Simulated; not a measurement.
In DFT-PBEsol with PAW potentials, RbBr in the rock salt structure (Fm-3m) relaxes to a = 6.844 Å. Rb has 6 nearest neighbours from 3.42 Å (octahedral); Br has 6 nearest neighbours from 3.42 Å (octahedral). Its formation energy from the elements is -1.74 eV/atom, with no fitted shifts.

The Kohn–Sham gap is 4.22 eV (direct). The valence maximum lies at Γ and the conduction minimum at Γ. The screened hybrid HSE06 puts the gap at 5.54 eV. Gap from PBEsol with spin–orbit coupling: 4.06 eV. Electrons at the band edge weigh 0.36 mₑ (isotropic).

The bulk modulus is 13.9 GPa. The relaxed-ion elastic constants in GPa are C11 = 33.4, C12 = 4.2, C44 = 4.0. The elastic constants imply a Debye temperature near 138 K. Perturbation theory gives ε∞ = 2.59. Born charges are Rb +1.16, Br -1.16 e.

Measured, for comparison: gap (eV) 7.20 [temperature not stated; as given in arXiv:cond-mat/9809176] against 4.22 (4.06 with spin–orbit coupling); HSE06 5.54; a (Å) 6.822 [0 K or low temperature; as given in Klaus Doll, Hermann Stoll, Physical review. B, Condensed matter (1998), arXiv:cond-mat/9801031] against 6.844; B₀ (GPa) 16.0 [0 K or low temperature; 4 K; as given in Klaus Doll, Hermann Stoll, Physical review. B, Condensed matter (1998), arXiv:cond-mat/9801031] against 13.9. The calculation is for a static lattice.

Symmetry was held in the PBEsol relaxation. The references are the lowest solids computed at this level, not always the standard phases. Spin–orbit coupling is left out wherever it is not named.

Potentials: the later of the program's two PAW sets.
